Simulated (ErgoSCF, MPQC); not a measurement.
# H2O2 (hydrogen peroxide): a chain of runs

Aim: a series of 12 runs (HF/def2-SVPD, MP2/cc-pVDZ, ZAPT2/cc-pVDZ, HF/6-31++G**, UHF/6-31++G**) of H2O2. The setting varied is the SCF convergence threshold, frozen virtual. 

The results are computed with ErgoSCF 3.8, MPQC 2.3.1.

17 further runs of the same task are left out: 17 set aside as unsound or not needed.

**What is known from experiment.**

Hydrogen peroxide is a twisted chain in which a single O–O bond joins two hydroxyl groups turned out of a common plane. In the gas the O–O bond is 1.4518 ± 0.0006 Å long and the O–H bond 0.962 ± 0.001 Å, with an H–O–O angle of 100.0 ± 0.1° and a dihedral angle of 113.7 ± 0.2° [2]. These are equilibrium parameters, fitted to the rotational constants of HOOH, HOOD and DOOD after coupled-cluster corrections for vibration [2]. They can be compared directly with a computed minimum, though they are not wholly independent of theory.

The measured rotational constants describe the vibrating molecule. For the ground state of HOOH, A, B and C are 301730.35, 26168.41 and 25158.11 MHz, and for DOOD 165084.51, 23328.73 and 22018.50 MHz, all quoted from earlier work [2]. Vibrational averaging places them below the constants of the static equilibrium structure, so a calculation at the minimum should give larger ones.

The two hydroxyl groups can also tunnel through the trans barrier between mirror-image forms, which splits the ground state. In HOOD, studied by submillimetre and far-infrared spectroscopy in a flowing gas of mixed isotopologues at room temperature, the splitting is 173461.54 ± 0.02 MHz [2], or roughly 6 cm⁻¹. The fit includes interaction between the two sublevels and gives each its own constants: A, B and C are 212836.71, 24848.38 and 23397.99 MHz in the lower, and 212665.34, 24812.97 and 23447.92 MHz in the upper, with fit uncertainties below 0.1 MHz [2]. A static calculation has no such splitting; it appears only when the torsional motion is solved on the potential. It also depends strongly on isotope, and in HOOH is roughly twice as large.

The infrared bands belong to H₂O₂ in ices and are doubtful as frequencies of the free molecule. After electron-irradiated water ice had been warmed to 170 K and most of the water had sublimed, the residue showed the asymmetric bend at 1389 cm⁻¹, the symmetric bend at 1454 cm⁻¹ and their combination at 2848 cm⁻¹ [3]. In the crystalline water ice at 12 K the combination band lay at 2851 ± 2 cm⁻¹ and was about 45 cm⁻¹ wide [3]. Hydrogen bonding stiffens the bends, the asymmetric one most, and so puts them well above their gas-phase positions. H₂¹⁸O₂, formed at 10 K in an ice grown from acetylene, ¹⁸O₂ and hydrogen atoms, absorbed at 832 and 1384 cm⁻¹ in reflection–absorption spectra [1]; the lower band is probably the O–O stretch.

Sources

[1] "Formation of complex molecules in translucent clouds: Acetaldehyde, vinyl alcohol, ketene, and ethanol via nonenergetic processing of C2H2 ice" (2020, arXiv:2002.06971)
[2] "Accidental Interaction in the Torsional Spectrum of Singly Deuterated Hydrogen Peroxide HOOD" (2021, arXiv:2105.09186)
[3] "Formation of Hydrogen, Oxygen, and Hydrogen Peroxide in Electron Irradiated Crystalline Water Ice" (2005, arXiv:astro-ph/0511548)

The runs below aren't set against these values.

## (1) The molecule

H2O2 has 4 atoms, charge 0, and is taken as a singlet. SMILES: `OO`. The coordinates come from a PBE0-D4/def2-TZVP relaxation.

Bond lengths: O1–O2 1.426 Å, O1–H3 0.965 Å, O2–H4 0.965 Å. Angles: O1–O2–H4 101.1°, O2–O1–H3 101.1°.

## (2) The polarisability at HF/def2-SVPD (run 1)

Contents of input.xyz:

```xyz
4
H2O2
O     -0.486800    -0.581100     0.030600
O      0.048300     0.728400     0.206900
H      0.186400    -1.117000     0.467400
H      0.252100     0.969800    -0.704900
```

Contents of run.inp:

```
# HF on H2O2
set_nthreads("env")
scf.convergence_threshold = 1e-05
scf.max_number_of_iterations = 70
basis = "def2-SVPD"
lr.convergence_threshold = 0.0001
tmpdir = "."
lr.max_iterations = 30
scf.output_mulliken_pop = 1
scf.use_diagonalization = 1
molecule "input.xyz"
get_polarisability "HF" all 0.077
```

The basis set def2-SVPD is read from a file made from the Basis Set Exchange's data (not shown).

Started as:

```bash
$ ergo run.inp
```

What it wrote:

```text
[...]
INSC SCF_general constructor, number of basis functions: 62
[...]
INSC Energy   1 =        -49.81371844445
[...]
INDE E_LUMO =          0.09723770718
[...]
INSC Energy  13 =       -150.66511518156  ( diff     -0.000000000902105 )
[...]
RESC CONVERGED after  13 iterations.
RESC FINAL ENERGY:       -150.66511518156
[...]
INSC SCF: dipole_moment_x [atomic units] =       0.63030790
INSC SCF: dipole_moment_y [atomic units] =      -0.21164057
INSC SCF: dipole_moment_z [atomic units] =      -0.34137289
[...]
```

Standard output:

```text
Step  1: ssize:   2 |r|=      2.14054 shift=  0.077000
Step  2: ssize:   4 |r|=     0.650242 shift=  0.077000
Step  3: ssize:   6 |r|=     0.172895 shift=  0.077000
Step  4: ssize:   8 |r|=    0.0740078 shift=  0.077000
Step  5: ssize:  10 |r|=    0.0243185 shift=  0.077000
Step  6: ssize:  12 |r|=    0.0102094 shift=  0.077000
Step  7: ssize:  14 |r|=   0.00372475 shift=  0.077000
Step  8: ssize:  16 |r|=   0.00119342 shift=  0.077000
Step  9: ssize:  18 |r|=  0.000362688 shift=  0.077000
Step 10: ssize:  20 |r|=  0.000159974 shift=  0.077000
Response << X | X >> at freq     0.077000000:    -11.66981299
Response << Y | X >> at freq     0.077000000:    -2.078303885
Response << Z | X >> at freq     0.077000000:  -0.08243091274
Step  1: ssize:   2 |r|=      2.86549 shift=  0.077000
Step  2: ssize:   4 |r|=     0.936718 shift=  0.077000
Step  3: ssize:   6 |r|=     0.234271 shift=  0.077000
Step  4: ssize:   8 |r|=    0.0889404 shift=  0.077000
Step  5: ssize:  10 |r|=    0.0263565 shift=  0.077000
Step  6: ssize:  12 |r|=   0.00937139 shift=  0.077000
Step  7: ssize:  14 |r|=   0.00395542 shift=  0.077000
Step  8: ssize:  16 |r|=   0.00100058 shift=  0.077000
Step  9: ssize:  18 |r|=  0.000308272 shift=  0.077000
Step 10: ssize:  20 |r|=  0.000140563 shift=  0.077000
Response << X | Y >> at freq     0.077000000:    -2.078324674
Response << Y | Y >> at freq     0.077000000:    -18.40646364
Response << Z | Y >> at freq     0.077000000:    0.7985507802
Step  1: ssize:   2 |r|=      1.78898 shift=  0.077000
Step  2: ssize:   4 |r|=     0.632841 shift=  0.077000
Step  3: ssize:   6 |r|=     0.106674 shift=  0.077000
Step  4: ssize:   8 |r|=    0.0494162 shift=  0.077000
Step  5: ssize:  10 |r|=    0.0201057 shift=  0.077000
Step  6: ssize:  12 |r|=   0.00857985 shift=  0.077000
Step  7: ssize:  14 |r|=   0.00248393 shift=  0.077000
Step  8: ssize:  16 |r|=  0.000934723 shift=  0.077000
Step  9: ssize:  18 |r|=  0.000325804 shift=  0.077000
Step 10: ssize:  20 |r|=  0.000116522 shift=  0.077000
Response << X | Z >> at freq     0.077000000:  -0.08244338646
Response << Y | Z >> at freq     0.077000000:    0.7985381641
Response << Z | Z >> at freq     0.077000000:    -11.57475048
```

Wall time 21 s (1 thread of Arm Neoverse V1, shared host).

## (3) The response to a field at HF/def2-SVPD (run 2)

input.xyz is that of step 2.

Changes to run.inp since step 2:

```diff
@@ -2,3 +2,3 @@
 set_nthreads("env")
-scf.convergence_threshold = 1e-05
+scf.convergence_threshold = 1e-06
 scf.max_number_of_iterations = 70
```

The basis set def2-SVPD is read from a file made from the Basis Set Exchange's data (not shown).

Started as:

```bash
$ ergo run.inp
```

What it wrote:

```text
[...]
INSC SCF_general constructor, number of basis functions: 62
[...]
INSC Energy   1 =        -49.81371844445
[...]
INDE E_LUMO =          0.09723725874
[...]
INSC Energy  14 =       -150.66511518159  ( diff     -0.000000000024897 )
[...]
RESC CONVERGED after  14 iterations.
RESC FINAL ENERGY:       -150.66511518159
[...]
INSC SCF: dipole_moment_x [atomic units] =       0.63030785
INSC SCF: dipole_moment_y [atomic units] =      -0.21164065
INSC SCF: dipole_moment_z [atomic units] =      -0.34137293
[...]
```

On the terminal:

```text
Step  1: ssize:   2 |r|=      2.14054 shift=  0.077000
Step  2: ssize:   4 |r|=     0.650243 shift=  0.077000
Step  3: ssize:   6 |r|=     0.172895 shift=  0.077000
Step  4: ssize:   8 |r|=     0.074008 shift=  0.077000
Step  5: ssize:  10 |r|=    0.0243186 shift=  0.077000
Step  6: ssize:  12 |r|=    0.0102094 shift=  0.077000
Step  7: ssize:  14 |r|=   0.00372475 shift=  0.077000
Step  8: ssize:  16 |r|=   0.00119343 shift=  0.077000
Step  9: ssize:  18 |r|=  0.000362688 shift=  0.077000
Step 10: ssize:  20 |r|=  0.000159974 shift=  0.077000
Response << X | X >> at freq     0.077000000:    -11.66983484
Response << Y | X >> at freq     0.077000000:    -2.078310922
Response << Z | X >> at freq     0.077000000:  -0.08242762769
Step  1: ssize:   2 |r|=      2.86549 shift=  0.077000
Step  2: ssize:   4 |r|=      0.93672 shift=  0.077000
Step  3: ssize:   6 |r|=     0.234272 shift=  0.077000
Step  4: ssize:   8 |r|=    0.0889406 shift=  0.077000
Step  5: ssize:  10 |r|=    0.0263565 shift=  0.077000
Step  6: ssize:  12 |r|=    0.0093714 shift=  0.077000
Step  7: ssize:  14 |r|=   0.00395542 shift=  0.077000
Step  8: ssize:  16 |r|=   0.00100058 shift=  0.077000
Step  9: ssize:  18 |r|=  0.000308272 shift=  0.077000
Step 10: ssize:  20 |r|=  0.000140563 shift=  0.077000
Response << X | Y >> at freq     0.077000000:    -2.078331712
Response << Y | Y >> at freq     0.077000000:    -18.40649108
Response << Z | Y >> at freq     0.077000000:    0.7985416382
Step  1: ssize:   2 |r|=      1.78898 shift=  0.077000
Step  2: ssize:   4 |r|=     0.632842 shift=  0.077000
Step  3: ssize:   6 |r|=     0.106674 shift=  0.077000
Step  4: ssize:   8 |r|=    0.0494163 shift=  0.077000
Step  5: ssize:  10 |r|=    0.0201056 shift=  0.077000
Step  6: ssize:  12 |r|=   0.00857984 shift=  0.077000
Step  7: ssize:  14 |r|=   0.00248393 shift=  0.077000
Step  8: ssize:  16 |r|=  0.000934722 shift=  0.077000
Step  9: ssize:  18 |r|=  0.000325804 shift=  0.077000
Step 10: ssize:  20 |r|=  0.000116522 shift=  0.077000
Response << X | Z >> at freq     0.077000000:  -0.08244010146
Response << Y | Z >> at freq     0.077000000:    0.7985290221
Response << Z | Z >> at freq     0.077000000:    -11.57476001
```

Wall time 22 s (1 thread of Arm Neoverse V1, shared host).

Runs 3 to 7 aren't shown in full; the table further down has their settings and results.

## (4) A single-point energy at HF/6-31++G(d,p) (spherical functions) (run 8)

Contents of job.ego:

```
set_nthreads("env")
molecule_inline
O   -0.91991868  -1.09811985   0.05782562
O    0.09127377   1.37647651   0.39098434
H    0.35224495  -2.11082408   0.88325799
H    0.47639996   1.83265640  -1.33206795
EOF
scf.use_diagonalization = 1
basis = "6-31++G**"
scf.output_mulliken_pop = 1
tmpdir = "."
scf.max_number_of_iterations = 70
scf.convergence_threshold = 1e-05
run "HF"
```

The basis set 6-31++G** is read from a file made from the Basis Set Exchange's data (not shown).

Started as:

```bash
$ ergo < job.ego
```

What it wrote:

```text
[...]
INSC SCF_general constructor, number of basis functions: 48
[...]
INSC Energy   1 =        -55.90790292993
[...]
INDE E_LUMO =          0.04703127836
[...]
INSC Energy  13 =       -150.78169385097  ( diff     -0.000000000972534 )
[...]
RESC CONVERGED after  13 iterations.
RESC FINAL ENERGY:       -150.78169385097
[...]
INSC SCF: dipole_moment_x [atomic units] =       0.67680949
INSC SCF: dipole_moment_y [atomic units] =      -0.22725045
INSC SCF: dipole_moment_z [atomic units] =      -0.36655678
[...]
```

It took 3.6 s on 1 thread of Arm Neoverse V1, shared host.

Runs 9 to 11 aren't shown in full; the table further down has their settings and results.

## (5) The energy at HF/6-31++G(d,p) (spherical functions) (run 12)

Changes to job.ego since step 4:

```diff
@@ -12,3 +12,3 @@
 scf.max_number_of_iterations = 70
-scf.convergence_threshold = 1e-05
+scf.convergence_threshold = 2e-07
 run "HF"
```

The basis set 6-31++G** is read from a file made from the Basis Set Exchange's data (not shown).

Started as:

```bash
$ ergo < job.ego
```

What it wrote:

```text
[...]
INSC SCF_general constructor, number of basis functions: 48
[...]
INSC Energy   1 =        -55.90790292993
[...]
INDE E_LUMO =          0.04703080714
[...]
INSC Energy  15 =       -150.78169385100  ( diff     -0.000000000000313 )
[...]
RESC CONVERGED after  15 iterations.
RESC FINAL ENERGY:       -150.78169385100
[...]
INSC SCF: dipole_moment_x [atomic units] =       0.67680939
INSC SCF: dipole_moment_y [atomic units] =      -0.22725049
INSC SCF: dipole_moment_z [atomic units] =      -0.36655678
[...]
```

Run time: 4.2 s. Hardware: 1 thread of Arm Neoverse V1, shared host.

## (6) All runs side by side

```
run                                level  SCF convergence threshold  frozen virtual  partner    energy (Eh)  wall time
  1                         HF/def2-SVPD                      1e-05               –     base    -150.665115       21 s
  2                         HF/def2-SVPD                      1e-06               –     base    -150.665115       22 s
  3                         HF/def2-SVPD                      2e-07               –     base    -150.665115       23 s
  4       MP2/cc-pVDZ (frozen virtual 2)                      1e-08               2     base    -151.151457     0.79 s
  5     ZAPT2/cc-pVDZ (frozen virtual 2)                      1e-08               2   cation    -150.757787      2.9 s
  6       MP2/cc-pVDZ (frozen virtual 0)                      1e-08               0     base    -151.169999     0.79 s
  7     ZAPT2/cc-pVDZ (frozen virtual 0)                      1e-08               0   cation    -150.775801      2.9 s
  8   HF/6-31++G** (spherical functions)                      1e-05               –     base    -150.781694      3.6 s
  9  UHF/6-31++G** (spherical functions)                      1e-05               –    anion    -150.722019       10 s
 10   HF/6-31++G** (spherical functions)                      1e-06               –     base    -150.781694      3.9 s
 11  UHF/6-31++G** (spherical functions)                      1e-06               –    anion  not converged       27 s
 12   HF/6-31++G** (spherical functions)                      2e-07               –     base    -150.781694      4.2 s
```

## (7) What came out

```
                                         quantity          value
               run 12, HF/6-31++G**: total energy  -150.78169 Eh
              run 12, HF/6-31++G**: dipole moment         2.04 D
vertical electron affinity (to the doublet anion)      -1.624 eV
```

In words: The anion lies 1.62 eV (37 kcal/mol) above the neutral: the electron isn't bound at this level, and such a value depends on the basis. Hartree–Fock misses the correlation that binds many anions. All runs together took 2 min, the longest 27 s. 1 of the 12 runs did not end normally.
